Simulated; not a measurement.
**HSOF (singlet): correlated methods under varied settings at a displaced geometry (v2)**

Aim: run HSOF (singlet) at one geometry under a spread of methods and options, and see what each costs and gives.

Computed with an electronic-structure code, Gaussian basis. Level: the settings change from run to run.

14 further runs of the same task are left out: 6 for a known fault of the program, 3 that didn't finish, 5 set aside as unsound or not needed. Runs told in other sessions of the task aren't counted.

### 1 What is computed

The geometry is a PBE0/def2-TZVP stationary point (not a proven minimum) with its atoms shifted at random (size 0.100 Å).

4 atoms, charge 0, spin multiplicity 1.

Atoms are counted from 1 here; the program's logs count them from 0.

Bond lengths: F1–O2 1.505 Å, O2–S3 1.585 Å, S3–H4 1.260 Å. Angles: F1–O2–S3 109.5°, O2–S3–H4 95.7°.

### 2 CCSD(T) on UHF/STO-3G

Input file in.yaml:

```yaml
crystal:
  periodic: [false, false, false]
  atoms:
    - {symbol: F, position_ang: [0.082349, 0.333634, 1.489627]}
    - {symbol: O, position_ang: [-0.165588, -0.630574, 0.360632]}
    - {symbol: S, position_ang: [0.069650, 0.104256, -1.024372]}
    - {symbol: H, position_ang: [-1.139455, 0.404087, -1.214301]}
basis:
  gaussian: {orbitals: STO-3G}
magnetization: {spin_polarized: true, initial_magnetization: 0}
hamiltonian: {pseudopotentials: {relativity: none}}
correlation: {method: ccsd_t, electrons: valence}
accuracy: high
scf: {lower_state_search: off}
```

The run is started by

```sh
> dft run in.yaml --threads 1 --pin off --events-out ev --progress --plain --max-ram 2393MiB
```

What it wrote, shortened:

```text
Functional definition: HF
  name "HF"
  cite "Fock, Z. Phys. 61, 126 (1930) doi:10.1007/BF01340294"
  parent pbe
[...]
353 factors; integrals over basis functions are off by at most 4.3e-8 eV
[...]
mean field -15388.19939591 eV, -565.5058973036 hartree, gradient 1.6e-8 eV, S^2 0.000000; 0 other end points of the search recorded, 0 dependent functions left out
7 core orbitals not correlated: weight in the atoms' cores, before any rotation towards them, 1.000 or more for the frozen orbitals, at most 0.000 for the correlated occupied ones
reference -15388.19939591 eV, -565.5058973036 hartree; 10, 10 occupied and 3, 3 virtual orbitals, 353 factors
second order -2.57901826 eV of doubles, -0.00000000 eV of singles
cycle   1  -3.20165149 eV  change   -6.2e-1 eV  update   7.6e-2
[...]
cycle  27  -3.62236568 eV  change   8.7e-11 eV  update   1.7e-9
perturbative correction -0.04217149 eV, -0.0015497737 hartree
Total energy: -15391.86393308 eV, -565.6405665608 hartree
Checks for a lower state left out: stability, starts, cluster_reference, orbital_swaps, neighbouring_geometries, increment
```

It took 0.39 s on 1 thread of Intel Xeon at 2.80GHz, shared host.

From the report: ⟨S²⟩ of the determinant 0.000 (pure singlet: 0.00); correlation -3.6645 eV; T1 0.011; largest double amplitude 0.13.

### 3 MRCISD+Q(12,7)/STO-3G

Changes to in.yaml since step 2:

```diff
@@ -9,6 +9,3 @@
   gaussian: {orbitals: STO-3G}
-magnetization: {spin_polarized: true, initial_magnetization: 0}
 hamiltonian: {pseudopotentials: {relativity: none}}
-correlation: {method: ccsd_t, electrons: valence}
-accuracy: high
-scf: {lower_state_search: off}
+correlation: {method: fic_mrcisd_q, electrons: outside_noble_gas, active_space: {window: {electrons: 12, orbitals: 7}}}
```

The command is unchanged.

What it wrote, shortened:

```text
Functional definition: HF
  name "HF"
  cite "Fock, Z. Phys. 61, 126 (1930) doi:10.1007/BF01340294"
  parent pbe
[...]
255 factors; integrals over basis functions are off by at most 3.3e-5 eV
[...]
mean field -15388.19922017 eV, -565.5058908451 hartree, gradient 1.7e-6 eV, S^2 0.000000; 0 other end points of the search recorded, 0 dependent functions left out; unrestricted orbitals would lower it
reference -15388.19922017 eV, -565.5058908451 hartree; 17, 17 occupied and 3, 3 virtual orbitals, 255 factors
state -15390.27965726 eV, -565.5823454979 hartree
contracted CI cycle   1: correlation 0.00000000 eV, 0.0000000000 hartree, residual 8.21e0 eV
contracted CI cycle   2: correlation -1.43517715 eV, -0.0527417874 hartree, residual 1.93e0 eV
contracted CI cycle   3: correlation -1.52930246 eV, -0.0562008288 hartree, residual 5.67e-1 eV
contracted CI cycle   4: correlation -1.53690971 eV, -0.0564803901 hartree, residual 1.88e-1 eV
contracted CI cycle   5: correlation -1.53772574 eV, -0.0565103786 hartree, residual 6.13e-2 eV
contracted CI cycle   6: correlation -1.53780727 eV, -0.0565133748 hartree, residual 2.41e-2 eV
contracted CI cycle   7: correlation -1.53782067 eV, -0.0565138672 hartree, residual 9.20e-3 eV
contracted CI cycle   8: correlation -1.53782291 eV, -0.0565139497 hartree, residual 3.55e-3 eV
contracted CI cycle   9: correlation -1.53782320 eV, -0.0565139602 hartree, residual 1.33e-3 eV
state -15390.27965726 eV, -565.5823454979 hartree; corrected -15391.87884947 eV, -565.6411147279 hartree
WARN: 1 active orbitals are nearly empty or full. The corrections depend on them more than the energy does, and are more stable in an active space without them
Total energy: -15391.87884947 eV, -565.6411147279 hartree
```

Run time: 1.7 s. Hardware: 1 thread of Intel Xeon at 2.80GHz, shared host.

From the report: 49 determinants; active occupations 2.00, 2.00, 2.00, 2.00, 2.00, 1.86, 0.14. The report marks this result as in doubt.

### 4 CISD/STO-3G

Changes to in.yaml since step 3:

```diff
@@ -9,3 +9,3 @@
   gaussian: {orbitals: STO-3G}
-hamiltonian: {pseudopotentials: {relativity: none}}
-correlation: {method: fic_mrcisd_q, electrons: outside_noble_gas, active_space: {window: {electrons: 12, orbitals: 7}}}
+correlation: {active_space: {ras: {orbitals: [10, 0, 3], electrons: 20, max_holes: 2, max_particles: 2}, fixed_orbitals: true}}
+output: {forces: true}
```

Launched as before.

What it wrote, shortened:

```text
Functional definition: HF
  name "HF"
  cite "Fock, Z. Phys. 61, 126 (1930) doi:10.1007/BF01340294"
  parent pbe
[...]
255 factors; integrals over basis functions are off by at most 3.3e-5 eV
[...]
mean field -15388.19922017 eV, -565.5058908451 hartree, gradient 1.7e-6 eV, S^2 0.000000; 0 other end points of the search recorded, 0 dependent functions left out
reference -15388.19922017 eV, -565.5058908451 hartree; 17, 17 occupied and 3, 3 virtual orbitals, 255 factors
state -15391.65994148 eV, -565.6330700077 hartree
[...]
Total energy: -15391.65994148 eV, -565.6330700077 hartree
Atom 0 at     0.082349     0.333634     1.489627 Å, force    -0.412027    -1.240990    -1.744535 eV/Å
Atom 1 at    -0.165588    -0.630574     0.360632 Å, force    -0.407419    -2.072259     7.593606 eV/Å
Atom 2 at     0.069650     0.104256    -1.024372 Å, force     5.076234     2.036962    -5.008086 eV/Å
Atom 3 at    -1.139455     0.404087    -1.214301 Å, force    -4.256789     1.276286    -0.840985 eV/Å
Dipole moment:    -0.116645     0.130004    -0.192632 e Å
```

Run time: 0.36 s. Hardware: 1 thread of Intel Xeon at 2.80GHz, shared host.

From the report: 1,231 determinants.

### 5 BCCD on RHF/6-31G

Changes to in.yaml since step 4:

```diff
@@ -8,4 +8,6 @@
 basis:
-  gaussian: {orbitals: STO-3G}
-correlation: {active_space: {ras: {orbitals: [10, 0, 3], electrons: 20, max_holes: 2, max_particles: 2}, fixed_orbitals: true}}
+  gaussian: {orbitals: 6-31G}
+magnetization: {spin_polarized: false}
+correlation: {method: bccd, electrons: outside_noble_gas, diis_vectors: 1}
+scf: {lower_state_search: full}
 output: {forces: true}
```

Same command.

What it wrote, shortened:

```text
Functional definition: HF
  name "HF"
  cite "Fock, Z. Phys. 61, 126 (1930) doi:10.1007/BF01340294"
  parent pbe
[...]
328 factors; integrals over basis functions are off by at most 2.2e-4 eV
[...]
mean field -15567.55629470 eV, -572.0971417614 hartree, gradient 1.9e-6 eV, S^2 0.000000; 0 other end points of the search recorded, 0 dependent functions left out; unrestricted orbitals would lower it
7 core orbitals not correlated: weight in the atoms' cores, before any rotation towards them, 1.000 or more for the frozen orbitals, at most 0.000 for the correlated occupied ones
reference -15567.55629470 eV, -572.0971417614 hartree; 10, 10 occupied and 16, 16 virtual orbitals, 328 factors
second order -8.66419394 eV of doubles, -0.00000000 eV of singles
cycle   1  -8.51092381 eV  change    1.5e-1 eV  update   9.1e-2
[...]
cycle  27  -8.97451132 eV  change    2.2e-6 eV  update   4.4e-6
[...]
Total energy: -15576.53080602 eV, -572.4269489693 hartree
Atom 0 at     0.082349     0.333634     1.489627 Å, force     0.181648     1.262023     1.618108 eV/Å
Atom 1 at    -0.165588    -0.630574     0.360632 Å, force    -0.884075    -4.553200     4.743391 eV/Å
Atom 2 at     0.069650     0.104256    -1.024372 Å, force     4.442123     2.036466    -5.503202 eV/Å
Atom 3 at    -1.139455     0.404087    -1.214301 Å, force    -3.739696     1.254713    -0.858297 eV/Å
Dipole moment:    -0.224128     0.188380    -0.491770 e Å
```

It took 1.3 s on 1 thread of Intel Xeon at 2.80GHz, shared host.

From the report: correlation -8.9745 eV; largest double amplitude 0.07.

### 6 BCCD(T) on RHF/cc-pVDZ

Changes to in.yaml since step 5:

```diff
@@ -8,6 +8,5 @@
 basis:
-  gaussian: {orbitals: 6-31G}
+  gaussian: {orbitals: cc-pVDZ}
 magnetization: {spin_polarized: false}
-correlation: {method: bccd, electrons: outside_noble_gas, diis_vectors: 1}
-scf: {lower_state_search: full}
-output: {forces: true}
+hamiltonian: {pseudopotentials: {relativity: none}}
+correlation: {method: bccd_t, electrons: outside_noble_gas}
```

Same command.

What it wrote, shortened:

```text
Functional definition: HF
  name "HF"
  cite "Fock, Z. Phys. 61, 126 (1930) doi:10.1007/BF01340294"
  parent pbe
[...]
495 factors; integrals over basis functions are off by at most 1.2e-3 eV
[...]
mean field -15571.16317361 eV, -572.2296921165 hartree, gradient 9.9e-6 eV, S^2 0.000000; 1 other end points of the search recorded, 0 dependent functions left out; unrestricted orbitals would lower it
7 core orbitals not correlated: weight in the atoms' cores, before any rotation towards them, 1.000 or more for the frozen orbitals, at most 0.000 for the correlated occupied ones
reference -15571.16317361 eV, -572.2296921165 hartree; 10, 10 occupied and 34, 34 virtual orbitals, 495 factors
second order -14.16940985 eV of doubles, -0.00000000 eV of singles
cycle   1  -14.20672467 eV  change   -3.7e-2 eV  update   9.9e-2
[...]
cycle  13  -14.75091423 eV  change    5.2e-6 eV  update   9.2e-6
perturbative correction -0.48125751 eV, -0.0176858874 hartree
Total energy: -15586.39534535 eV, -572.7894641034 hartree
```

Wall time 1.8 s (1 thread of Intel Xeon at 2.80GHz, shared host).

From the report: correlation -15.2322 eV; largest double amplitude 0.08.

### 7 BCCD(T) on RHF/cc-pVDZ

Changes to in.yaml since step 6:

```diff
@@ -11,2 +11,4 @@
 hamiltonian: {pseudopotentials: {relativity: none}}
-correlation: {method: bccd_t, electrons: outside_noble_gas}
+correlation: {method: bccd_t, electrons: valence}
+accuracy: high
+output: {forces: true}
```

Launched as before.

What it wrote, shortened:

```text
Functional definition: HF
  name "HF"
  cite "Fock, Z. Phys. 61, 126 (1930) doi:10.1007/BF01340294"
  parent pbe
[...]
1062 factors; integrals over basis functions are off by at most 3.2e-9 eV
[...]
mean field -15571.16341009 eV, -572.2297008071 hartree, gradient 2.0e-8 eV, S^2 0.000000; 1 other end points of the search recorded, 0 dependent functions left out; unrestricted orbitals would lower it
7 core orbitals not correlated: weight in the atoms' cores, before any rotation towards them, 1.000 or more for the frozen orbitals, at most 0.000 for the correlated occupied ones
reference -15571.16341009 eV, -572.2297008071 hartree; 10, 10 occupied and 34, 34 virtual orbitals, 1062 factors
second order -14.16949298 eV of doubles, -0.00000000 eV of singles
cycle   1  -14.20675795 eV  change   -3.7e-2 eV  update   9.9e-2
[...]
cycle  30  -14.75095989 eV  change   1.9e-10 eV  update   1.4e-9
perturbative correction -0.48125889 eV, -0.0176859379 hartree
[...]
Total energy: -15586.39562886 eV, -572.7894745223 hartree
Atom 0 at     0.082349     0.333634     1.489627 Å, force     0.016534     0.616124     0.650823 eV/Å
Atom 1 at    -0.165588    -0.630574     0.360632 Å, force    -0.114356    -1.921452     1.703331 eV/Å
Atom 2 at     0.069650     0.104256    -1.024372 Å, force     3.313162     0.200332    -1.621139 eV/Å
Atom 3 at    -1.139455     0.404087    -1.214301 Å, force    -3.215340     1.104997    -0.733015 eV/Å
Dipole moment:    -0.160368     0.125984    -0.461037 e Å
```

Wall time 13 s (1 thread of Intel Xeon at 2.80GHz, shared host); peak memory 0.27 GiB.

From the report: correlation -15.2322 eV; largest double amplitude 0.08.

### 8 All runs side by side

 † marks a result that the program doubts.

```
                  level         correlated  functions  energy (eV)    time
  CCSD(T) on UHF/STO-3G            valence         20  -15391.8639  0.39 s
MRCISD+Q(12,7)/STO-3G †  outside noble gas         20  -15391.8788   1.7 s
            CISD/STO-3G            valence         20  -15391.6599  0.36 s
      BCCD on RHF/6-31G  outside noble gas         33  -15576.5308   1.3 s
 BCCD(T) on RHF/cc-pVDZ  outside noble gas         51  -15586.3953   1.8 s
 BCCD(T) on RHF/cc-pVDZ            valence         51  -15586.3956    13 s
```

### 9 What came out

| quantity | value |
| --- | --- |
| runs | 6 |
| quickest | CISD/STO-3G, 0.36 s |
| slowest | BCCD(T) on RHF/cc-pVDZ, 13 s |

Total energies in different bases, with other cores or another treatment of relativity can't be set against each other. BCCD(T) on RHF/cc-pVDZ took 35 times as long as CISD/STO-3G; the jobs differ in more than the method.
